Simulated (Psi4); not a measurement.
# CAM-B3LYP/cc-pVDZ run of O3 (SMILES O=[O+][O-])

We compute the polarisability of O3. 

The calculation is run with Psi4 1.11.

2 further runs of the same task are left out: 2 set aside as unsound or not needed. Runs told in other sessions of the task aren't counted.

**What is known from experiment.**

Q: Where does the antisymmetric stretch lie?
A: Infrared absorption in solid neon puts ν₃ at 1039 cm⁻¹ at 6.3 K [2] and at 1040.0 cm⁻¹ at 6.5 K [3]. Ozone formed when fragments of H₂O were deposited on a substrate at 10 K absorbs at 1040 cm⁻¹ [1]. These values agree within 1 cm⁻¹, although the surroundings differ.

Q: And the symmetric stretch?
A: A weak band at 1107 cm⁻¹, seen in neon at 6.3 K after laser vaporization of amorphous Mg₂SiO₄, is assigned to ν₁; the ν₁ + ν₃ combination was not seen [2].

Q: Can these bands be compared with harmonic frequencies?
A: Not directly. They are anharmonic fundamentals, and the harmonic values lie higher, by some 50 cm⁻¹ for ν₃ and 30 cm⁻¹ for ν₁.

Q: What are the rotational constants?
A: For gaseous ¹⁷O₃, high-resolution infrared spectra give A = 3.2955, B = 0.4154 and C = 0.3682 cm⁻¹ [4]. For ¹⁶O₃ the same paper quotes 3.5000, 0.4413 and 0.3909 cm⁻¹ from earlier work [4]. Both sets belong to the (001) state, with one quantum in ν₃, and so describe neither the ground state nor the equilibrium geometry. The heavier isotope accounts for the smaller constants of ¹⁷O₃.

Q: Where is the strong ultraviolet absorption?
A: The Hartley band was found at 257 nm in ozone ice, made at 22 K by irradiating a 1:1 mixture of solid O₂ and N₂ with 1 keV electrons [5]. This is a value for a molecular solid, not for the free molecule.

Sources

[1] "Water Formation through a Quantum Tunneling Surface Reaction, OH + H2, at 10 K" (2012, arXiv:1202.1035)
[2] "Cold condensation of dust in the ISM" (2015, arXiv:1502.00388)
[3] "Separate silicate and carbonaceous solids formed from mixed atomic and molecular species diffusing in neon ice" (2020, arXiv:2002.10728)
[4] "High Resolution Infrared Spectroscopy in Support of Ozone Atmospheric Monitoring and Validation of the Potential Energy Function" (2022, doi:10.3390/molecules27030911)
[5] "Vacuum ultraviolet photoabsorption spectroscopy of space-related ices: 1 keV electron irradiation of nitrogen- and oxygen-rich ices" (2020, arXiv:2008.01783)

The runs below aren't set against these values.

### 1 The system as given

O3 has 3 atoms, charge 0, and is taken as a singlet. SMILES: `O=[O+][O-]`. The coordinates come from a PBE0-D4/def2-TZVP relaxation.

Bond lengths: O1–O2 1.238 Å, O2–O3 1.238 Å. Angles: O1–O2–O3 118.4°.

### 2 The polarisability at CAM-B3LYP/cc-pVDZ

o3.in

```
memory 1.6 GB

molecule {
  0 1
  O      1.60381056    -1.01270423     0.77384285
  O     -0.43255831    -0.60017702    -0.30122234
  O     -1.17125225     1.61288125    -0.47262050
  units au
  symmetry c1
}

set globals {
  puream true
  scf_type pk
  dft_radial_points 99
  dft_spherical_points 590
}

result, w = properties("cam-b3lyp/cc-pVDZ", properties=['dipole_polarizabilities'], return_wfn=True)
print_variables()
```

Run with:

```console
$ psi4 -i o3.in -o o3.out -n 1
```

o3.out:

```text
[...]
  Running in c1 symmetry.
[...]
  Nuclear repulsion =   70.641648351295615
[...]
  Multiplicity = 1
[...]
  Nalpha       = 12
  Nbeta        = 12
[...]
    Number of basis functions: 42
[...]
   @RKS iter   1:  -225.18655835140893   -1.62145e-01   1.64500e-02 ADIIS/DIIS
[...]
   @RKS iter   9:  -225.34968699429524   -2.66743e-09   1.88960e-07 DIIS
[...]
    Orbital Energies [Eh]
    ---------------------
    Doubly Occupied:
       1A    -19.512677     2A    -19.322655     3A    -19.322578
       4A     -1.476583     5A     -1.194174     6A     -0.845401
       7A     -0.686244     8A     -0.671127     9A     -0.657762
      10A     -0.417251    11A     -0.409751    12A     -0.395715
[...]
  @RKS Final Energy:  -225.34968699429524
   => Energetics <=
    Nuclear Repulsion Energy =             70.6416483512956148
    One-Electron Energy =                -449.1315391004605999
    Two-Electron Energy =                 172.0819047033664617
    DFT Exchange-Correlation Energy =     -18.9417009484966918
    Empirical Dispersion Energy =           0.0000000000000000
    VV10 Nonlocal Energy =                  0.0000000000000000
    Total Energy =                       -225.3496869942952401
[...]
 Multipole Moments:
 ------------------------------------------------------------------------------------
     Multipole            Electronic (a.u.)      Nuclear  (a.u.)        Total (a.u.)
 ------------------------------------------------------------------------------------
 L = 1.  Multiply by 2.5417464519 to convert [e a0] to [Debye]
 Dipole X            :         -0.1716859            0.0000000           -0.1716859
 Dipole Y            :         -0.1974168            0.0000000           -0.1974168
 Dipole Z            :          0.0000000            0.0000000            0.0000000
 Magnitude           :                                                    0.2616285
[...]
```

It took 7.8 s on 1 thread of Intel Xeon 6975P-C (Granite Rapids), shared host; peak memory 0.43 GiB.

### 3 Outcome

Level: CAM-B3LYP/cc-pVDZ.

| quantity | value |
| --- | --- |
| total energy | -225.34969 Eh |
| dipole moment | 0.66 D |
| HOMO energy | -10.77 eV |
| LUMO energy | -3.20 eV |
| HOMO–LUMO gap | 7.57 eV |
| mean static polarisability | 11.9 bohr³ |

The basis has no diffuse functions, so the polarisability comes out too small.
